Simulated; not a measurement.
# SiNH3 (singlet): correlated methods under varied settings at scale of all distances = 1.477

What do other methods and options give for SiNH3 (singlet) at this geometry, and how long do they take?

Method: the settings change from run to run; program: unnamed code, Gaussian basis.

10 further runs of the same task are left out: 1 for a known fault of the program, 7 that didn't finish, 2 set aside as unsound or not needed.

**1. What is computed**

The geometry derives from a PBE0/def2-TZVP stationary point (not a proven minimum). All distances are scaled together.

5 atoms, charge 0, spin multiplicity 1.

Atoms are counted from 1 here; the program's logs count them from 0.

No contacts short enough for the rule that draws bonds.

**2. CCSD on UHF/STO-3G**

in.yaml

```yaml
crystal:
  periodic: [false, false, false]
  atoms:
    - {symbol: Si, position_ang: [0.000000, -0.043956, 0.745129]}
    - {symbol: N, position_ang: [0.000000, 0.168681, -1.597765]}
    - {symbol: H, position_ang: [0.000000, -1.863983, 1.983177]}
    - {symbol: H, position_ang: [0.000000, 1.779113, 1.942300]}
    - {symbol: H, position_ang: [0.000000, -1.034389, -2.484819]}
basis:
  gaussian: {orbitals: STO-3G}
magnetization: {spin_polarized: true, initial_magnetization: 0}
hamiltonian: {pseudopotentials: {relativity: scalar}}
correlation: {method: ccsd, electrons: valence}
scf: {lower_state_search: light}
```

The run is started by

```console
dft run in.yaml --threads 1 --pin off --events-out ev --progress --plain --max-ram 2393MiB
```

Log, shortened:

```text
Functional definition: HF
  name "HF"
  cite "Fock, Z. Phys. 61, 126 (1930) doi:10.1007/BF01340294"
  parent pbe
[...]
194 factors; integrals over basis functions are off by at most 3.5e-5 eV
[...]
mean field -9283.09643850 eV, -341.1475018060 hartree, gradient 7.4e-6 eV, S^2 2.901028; 38 other end points of the search recorded, 0 dependent functions left out
determinant -9283.09643850 eV, -341.1475018060 hartree, with singles and doubles -9285.89176396 eV, -341.2502281219 hartree
determinant -9282.86512702 eV, -341.1390012660 hartree, with singles and doubles -9285.76611812 eV, -341.2456107225 hartree
determinant -9282.80283512 eV, -341.1367120810 hartree, with singles and doubles -9285.98770602 eV, -341.2537539279 hartree
determinant -9281.96562082 eV, -341.1059450228 hartree, with singles and doubles -9285.51376383 eV, -341.2363368736 hartree
determinant -9281.89386817 eV, -341.1033081615 hartree, with singles and doubles -9285.85036830 eV, -341.2487068597 hartree
determinant -9281.84167694 eV, -341.1013901691 hartree, with singles and doubles -9285.83918995 eV, -341.2482960626 hartree
determinant -9281.79261738 eV, -341.0995872635 hartree, with singles and doubles -9284.71739085 eV, -341.2070707062 hartree
determinant -9281.68677270 eV, -341.0956975434 hartree, with singles and doubles -9285.85152559 eV, -341.2487493893 hartree
determinant -9281.65927067 eV, -341.0946868626 hartree, with singles and doubles -9284.61132137 eV, -341.2031727247 hartree
[...]
determinant -9280.45074194 eV, -341.0502742508 hartree, with singles and doubles -9285.85397583 eV, -341.2488394338 hartree
determinant -9280.26271338 eV, -341.0433643287 hartree, with no singles and doubles
determinant -9280.25475312 eV, -341.0430717945 hartree, with no singles and doubles
determinant -9280.22038000 eV, -341.0418086057 hartree, with singles and doubles -9286.81121789 eV, -341.2840174307 hartree
determinant -9279.91758330 eV, -341.0306810322 hartree, with singles and doubles -9283.58341924 eV, -341.1653980181 hartree
determinant -9279.86483255 eV, -341.0287424778 hartree, with no singles and doubles
determinant -9278.51259445 eV, -340.9790486442 hartree, with singles and doubles -9285.53763991 eV, -341.2372143034 hartree
determinant -9282.50927232 eV, -341.1259238470 hartree, with singles and doubles -9285.91177293 eV, -341.2509634381 hartree
determinant -9282.50927232 eV, -341.1259238470 hartree, with singles and doubles -9286.05989161 eV, -341.2564066991 hartree
6 core orbitals not correlated: weight in the atoms' cores, before any rotation towards them, 1.000 or more for the frozen orbitals, at most 0.000 for the correlated occupied ones
reference -9283.09643850 eV, -341.1475018060 hartree; 6, 6 occupied and 5, 5 virtual orbitals, 194 factors
second order -0.77627243 eV of doubles, -0.00000000 eV of singles
cycle   1  -2.94100224 eV  change   -5.5e-6 eV  update   6.9e-6
[...]
cycle   5  -2.94107491 eV  change   -7.6e-6 eV  update   3.0e-6
WARN: the results are in doubt because among natural orbitals full CI differs from the method by -0.231 eV
Total energy: -9286.03751341 eV, -341.2555843154 hartree
Relativity: scalar
In doubt: among natural orbitals full CI differs from the method by -0.231 eV
```

Run time: 7.5 s. Hardware: 1 thread of Intel Xeon Platinum 8488C, shared host.

From the report: ⟨S²⟩ of the determinant 2.901 (pure singlet: 0.00); correlation -2.9411 eV; T1 0.105; largest double amplitude 0.18. The determinant is far from a pure spin state, so its energy mixes those of several spin states (harmless only where they are near-degenerate, as at dissociation). The program marks this result as in doubt; its last lines say why.

**3. CCSD(T)/cc-pVDZ**

in.yaml: that of step 2 with these lines changed.

```diff
@@ -9,6 +9,6 @@
 basis:
-  gaussian: {orbitals: STO-3G}
-magnetization: {spin_polarized: true, initial_magnetization: 0}
-hamiltonian: {pseudopotentials: {relativity: scalar}}
-correlation: {method: ccsd, electrons: valence}
-scf: {lower_state_search: light}
+  gaussian: {orbitals: cc-pVDZ}
+magnetization: {spin_polarized: false}
+hamiltonian: {xc: {name: r2SCAN}}
+correlation: {method: ccsd_t, electrons: outside_noble_gas}
+accuracy: high
```

Launched as before.

Log, shortened:

```text
Functional definition: r2SCAN
  name "r2SCAN"
  cite "Furness, Kaplan, Ning, Perdew & Sun, J. Phys. Chem. Lett. 11, 8208 (2020) doi:10.1021/acs.jpclett.0c02405"
  cite "Furness, Kaplan, Ning, Perdew & Sun, J. Phys. Chem. Lett. 11, 9248 (2020) doi:10.1021/acs.jpclett.0c03077"
  parent r2scan
[...]
968 factors; integrals over basis functions are off by at most 3.9e-9 eV
[...]
mean field -9404.70797096 eV, -345.6166431927 hartree, gradient 1.4e-8 eV, S^2 0.000000; 5 other end points of the search recorded, 0 dependent functions left out; unrestricted orbitals would lower it
[...]
unrestricted determinant -9381.31762779 eV, -344.7570639358 hartree, S^2 1.7628
6 core orbitals not correlated: weight in the atoms' cores, before any rotation towards them, 1.000 or more for the frozen orbitals, at most 0.000 for the correlated occupied ones
reference -9377.79890165 eV, -344.6277531353 hartree; 6, 6 occupied and 35, 35 virtual orbitals, 968 factors
second order -11.73611627 eV of doubles, -0.69222205 eV of singles
cycle   1  -9.38449256 eV  change     1.9e0 eV  update   2.8e-1
[...]
cycle  36  -11.14869433 eV  change   4.0e-10 eV  update  3.8e-10
perturbative correction -1.22324165 eV, -0.0449533015 hartree
WARN: the results are in doubt because among natural orbitals full CI differs from the method by -0.085 eV
Total energy: -9390.17083763 eV, -345.0824133965 hartree
In doubt: among natural orbitals full CI differs from the method by -0.085 eV
```

Run time: 10 s. Hardware: 1 thread of Intel Xeon Platinum 8488C, shared host.

From the report: correlation -12.3719 eV; T1 0.031; largest double amplitude 0.23. The orbitals are Kohn-Sham ones, so correlation energy and T1 don't compare with those on Hartree-Fock orbitals. The program marks this result as in doubt; its last lines say why.

**4. HF/STO-3G**

in.yaml: that of step 3 with these lines changed.

```diff
@@ -9,6 +9,5 @@
 basis:
-  gaussian: {orbitals: cc-pVDZ}
+  gaussian: {orbitals: STO-3G, point_charges: [{charge: 0.50, position_ang: [3.399, -0.808, -0.258]}]}
 magnetization: {spin_polarized: false}
-hamiltonian: {xc: {name: r2SCAN}}
-correlation: {method: ccsd_t, electrons: outside_noble_gas}
-accuracy: high
+hamiltonian: {xc: hf}
+output: {forces: true, orbitals: {seedname: orbitals}}
```

Same command.

Log, shortened:

```text
Functional definition: HF
  name "HF"
  cite "Fock, Z. Phys. 61, 126 (1930) doi:10.1007/BF01340294"
  parent pbe
[...]
194 factors; integrals over basis functions are off by at most 3.5e-5 eV
[...]
mean field -9265.13562832 eV, -340.4874542063 hartree, gradient 1.8e-5 eV, S^2 0.000000; 0 other end points of the search recorded, 0 dependent functions left out
[...]
reference -9265.13562832 eV, -340.4874542063 hartree; 12, 12 occupied and 5, 5 virtual orbitals, 194 factors
Total energy: -9265.13562832 eV, -340.4874542063 hartree
Atom 0 at     0.000000    -0.043956     0.745129 Å, force    -0.170789    -0.208728     4.109076 eV/Å
Atom 1 at     0.000000     0.168681    -1.597765 Å, force     0.133556    -5.074516    -3.412551 eV/Å
Atom 2 at     0.000000    -1.863983     1.983177 Å, force     0.003713     4.995502    -2.810803 eV/Å
Atom 3 at     0.000000     1.779113     1.942300 Å, force    -0.030949    -5.229019    -2.960354 eV/Å
Atom 4 at     0.000000    -1.034389    -2.484819 Å, force    -0.012823     5.540631     5.186866 eV/Å
Dipole moment:    -0.061583    -0.000362     0.252838 e Å
```

Wall time 0.48 s (1 thread of Intel Xeon Platinum 8488C, shared host).

**5. MRCISD+Q(relaxed)(10,6)/STO-3G**

in.yaml: that of step 4 with these lines changed.

```diff
@@ -9,5 +9,5 @@
 basis:
-  gaussian: {orbitals: STO-3G, point_charges: [{charge: 0.50, position_ang: [3.399, -0.808, -0.258]}]}
-magnetization: {spin_polarized: false}
-hamiltonian: {xc: hf}
-output: {forces: true, orbitals: {seedname: orbitals}}
+  gaussian: {orbitals: STO-3G}
+hamiltonian: {pseudopotentials: {relativity: none}}
+correlation: {method: fic_mrcisd_q_relaxed, electrons: all, active_space: {window: {electrons: 10, orbitals: 6}}}
+scf: {lower_state_search: full}
```

Same command.

Log, shortened:

```text
Functional definition: HF
  name "HF"
  cite "Fock, Z. Phys. 61, 126 (1930) doi:10.1007/BF01340294"
  parent pbe
[...]
194 factors; integrals over basis functions are off by at most 3.5e-5 eV
[...]
mean field -9265.26632473 eV, -340.4922572108 hartree, gradient 2.7e-6 eV, S^2 0.000000; 5 other end points of the search recorded, 0 dependent functions left out; unrestricted orbitals would lower it
reference -9265.26632473 eV, -340.4922572108 hartree; 12, 12 occupied and 5, 5 virtual orbitals, 194 factors
state -9266.89506636 eV, -340.5521123618 hartree
contracted CI cycle   1: correlation 0.00000000 eV, 0.0000000000 hartree, residual 1.09e1 eV
contracted CI cycle   2: correlation -3.56132264 eV, -0.1308761932 hartree, residual 4.82e0 eV
contracted CI cycle   3: correlation -4.10989950 eV, -0.1510360208 hartree, residual 1.69e0 eV
contracted CI cycle   4: correlation -4.21249934 eV, -0.1548064954 hartree, residual 1.12e0 eV
[...]
contracted CI cycle  13: correlation -4.32146855 eV, -0.1588110402 hartree, residual 1.83e-2 eV
contracted CI cycle  14: correlation -4.32147961 eV, -0.1588114466 hartree, residual 1.20e-2 eV
contracted CI cycle  15: correlation -4.32148464 eV, -0.1588116315 hartree, residual 7.83e-3 eV
contracted CI cycle  16: correlation -4.32148652 eV, -0.1588117003 hartree, residual 3.86e-3 eV
contracted CI cycle  17: correlation -4.32148693 eV, -0.1588117156 hartree, residual 1.94e-3 eV
contracted CI cycle  18: correlation -4.32148703 eV, -0.1588117193 hartree, residual 8.76e-4 eV
state -9266.86055306 eV, -340.5508440213 hartree; corrected -9272.99673775 eV, -340.7763446494 hartree
state -9266.86055306 eV, -340.5508440213 hartree; corrected -9272.99673775 eV, -340.7763446494 hartree
WARN: 2 active orbitals are nearly empty or full. The corrections depend on them more than the energy does, and are more stable in an active space without them
WARN: the results are in doubt because another end's mean lies 0.035 eV lower, and its corrected mean 0.139 eV higher
Total energy: -9272.99673775 eV, -340.7763446494 hartree
In doubt: another end's mean lies 0.035 eV lower, and its corrected mean 0.139 eV higher
```

Wall time 2.9 s (1 thread of Intel Xeon Platinum 8488C, shared host).

From the report: 26 determinants; active occupations 2.00, 2.00, 2.00, 2.00, 1.86, 0.14. Mind the lines of doubt at the end of the log.

**6. NEVPT2(2,7)/cc-pVDZ**

in.yaml: that of step 5 with these lines changed.

```diff
@@ -9,5 +9,4 @@
 basis:
-  gaussian: {orbitals: STO-3G}
-hamiltonian: {pseudopotentials: {relativity: none}}
-correlation: {method: fic_mrcisd_q_relaxed, electrons: all, active_space: {window: {electrons: 10, orbitals: 6}}}
-scf: {lower_state_search: full}
+  gaussian: {orbitals: cc-pVDZ}
+correlation: {method: sc_nevpt2, electrons: valence, active_space: {window: {electrons: 2, orbitals: 7}}}
+output: {forces: true}
```

The command is unchanged.

Log, shortened:

```text
Functional definition: HF
  name "HF"
  cite "Fock, Z. Phys. 61, 126 (1930) doi:10.1007/BF01340294"
  parent pbe
[...]
454 factors; integrals over basis functions are off by at most 1.4e-3 eV
[...]
mean field -9379.56578989 eV, -344.6926850805 hartree, gradient 3.6e-6 eV, S^2 0.000000; 5 other end points of the search recorded, 0 dependent functions left out; unrestricted orbitals would lower it
reference -9379.56578989 eV, -344.6926850805 hartree; 12, 12 occupied and 35, 35 virtual orbitals, 454 factors
state -9380.90235864 eV, -344.7418030762 hartree
state -9380.90235864 eV, -344.7418030762 hartree; corrected -9386.64554128 eV, -344.9528611450 hartree
state -9380.62468408 eV, -344.7315987240 hartree
state -9380.62468408 eV, -344.7315987240 hartree; corrected -9386.91913613 eV, -344.9629155703 hartree
state -9380.62468408 eV, -344.7315987240 hartree; corrected -9386.91913613 eV, -344.9629155703 hartree
[...]
WARN: the results are in doubt because another end's mean lies 0.278 eV lower, and its corrected mean 0.274 eV higher
Total energy: -9386.91913613 eV, -344.9629155703 hartree
Atom 0 at     0.000000    -0.043956     0.745129 Å, force     0.000000     0.850496    -3.239443 eV/Å
Atom 1 at     0.000000     0.168681    -1.597765 Å, force    -0.000000    -3.027141     2.258925 eV/Å
Atom 2 at     0.000000    -1.863983     1.983177 Å, force    -0.000000     1.438117    -0.710255 eV/Å
Atom 3 at     0.000000     1.779113     1.942300 Å, force    -0.000000    -2.650376    -1.899633 eV/Å
Atom 4 at     0.000000    -1.034389    -2.484819 Å, force     0.000000     3.388904     3.590405 eV/Å
Dipole moment:    -0.000000    -0.133187     0.516026 e Å
In doubt: another end's mean lies 0.278 eV lower, and its corrected mean 0.274 eV higher
```

Wall time 15 s (1 thread of Intel Xeon Platinum 8488C, shared host).

From the report: 37 determinants; active occupations 1.88, 0.11, 0.00, 0.00, 0.00, 0.00, 0.00. Mind the lines of doubt at the end of the log.

**7. CCSDT/6-31G**

in.yaml: that of step 6 with these lines changed.

```diff
@@ -9,4 +9,5 @@
 basis:
-  gaussian: {orbitals: cc-pVDZ}
-correlation: {method: sc_nevpt2, electrons: valence, active_space: {window: {electrons: 2, orbitals: 7}}}
-output: {forces: true}
+  gaussian: {orbitals: 6-31G}
+magnetization: {spin_polarized: true, initial_magnetization: 0}
+hamiltonian: {xc: {name: r2SCAN}, pseudopotentials: {relativity: scalar}}
+correlation: {method: ccsdt, electrons: valence, diis_vectors: 4}
```

Launched as before.

Log, shortened:

```text
Functional definition: r2SCAN
  name "r2SCAN"
  cite "Furness, Kaplan, Ning, Perdew & Sun, J. Phys. Chem. Lett. 11, 8208 (2020) doi:10.1021/acs.jpclett.0c02405"
  cite "Furness, Kaplan, Ning, Perdew & Sun, J. Phys. Chem. Lett. 11, 9248 (2020) doi:10.1021/acs.jpclett.0c03077"
  parent r2scan
[...]
620 factors; integrals over basis functions are off by at most 7.7e-8 eV
[...]
mean field -9419.54881868 eV, -346.1620342871 hartree, gradient 2.7e-6 eV, S^2 1.153243; 13 other end points of the search recorded, 0 dependent functions left out
6 core orbitals not correlated: weight in the atoms' cores, before any rotation towards them, 1.000 or more for the frozen orbitals, at most 0.000 for the correlated occupied ones
reference -9394.62108543 eV, -345.2459569867 hartree; 6, 6 occupied and 16, 16 virtual orbitals, 620 factors
second order -5.35272813 eV of doubles, -0.70476834 eV of singles
cycle   1  -5.54212508 eV  change    5.2e-1 eV  update   2.0e-1
[...]
cycle  77  -7.16750835 eV  change   -3.5e-7 eV  update   1.4e-7
WARN: the results are in doubt because among natural orbitals full CI differs from the method by -0.120 eV
Total energy: -9401.78859378 eV, -345.5093580604 hartree
Relativity: scalar
In doubt: among natural orbitals full CI differs from the method by -0.120 eV
```

Wall time 19 s (1 thread of Intel Xeon Platinum 8488C, shared host).

From the report: ⟨S²⟩ of the determinant 1.153 (pure singlet: 0.00); correlation -7.1675 eV; T1 0.066; largest double amplitude 0.33. The determinant is far from a pure spin state, so its energy mixes those of several spin states (harmless only where they are near-degenerate, as at dissociation). The orbitals are Kohn-Sham ones, so correlation energy and T1 don't compare with those on Hartree-Fock orbitals. Mind the lines of doubt at the end of the log.

**8. All runs side by side**

 † marks a result that the program doubts.

| level | correlated | functions | energy (eV) | time |
| --- | --- | --- | --- | --- |
| CCSD on UHF/STO-3G (relativity set) † | valence | 17 | -9286.0375 | 7.5 s |
| CCSD(T)/cc-pVDZ (on r2SCAN orbitals) † | outside noble gas | 47 | -9390.1708 | 10 s |
| HF/STO-3G (beside a point charge) |  | 17 | -9265.1356 | 0.48 s |
| MRCISD+Q(relaxed)(10,6)/STO-3G † | all | 17 | -9272.9967 | 2.9 s |
| NEVPT2(2,7)/cc-pVDZ † | valence | 47 | -9386.9191 | 15 s |
| CCSDT/6-31G (on r2SCAN orbitals, relativity set) † | valence | 28 | -9401.7886 | 19 s |

**9. Results**

| quantity | value |
| --- | --- |
| runs | 6 |
| quickest | HF/STO-3G (beside a point charge), 0.48 s |
| slowest | CCSDT/6-31G (on r2SCAN orbitals, relativity set) †, 19 s |

What this shows: Total energies in different bases, with other cores or another treatment of relativity can't be set against each other. CCSDT/6-31G (on r2SCAN orbitals, relativity set) † took 40 times as long as HF/STO-3G (beside a point charge); the jobs differ in more than the method.
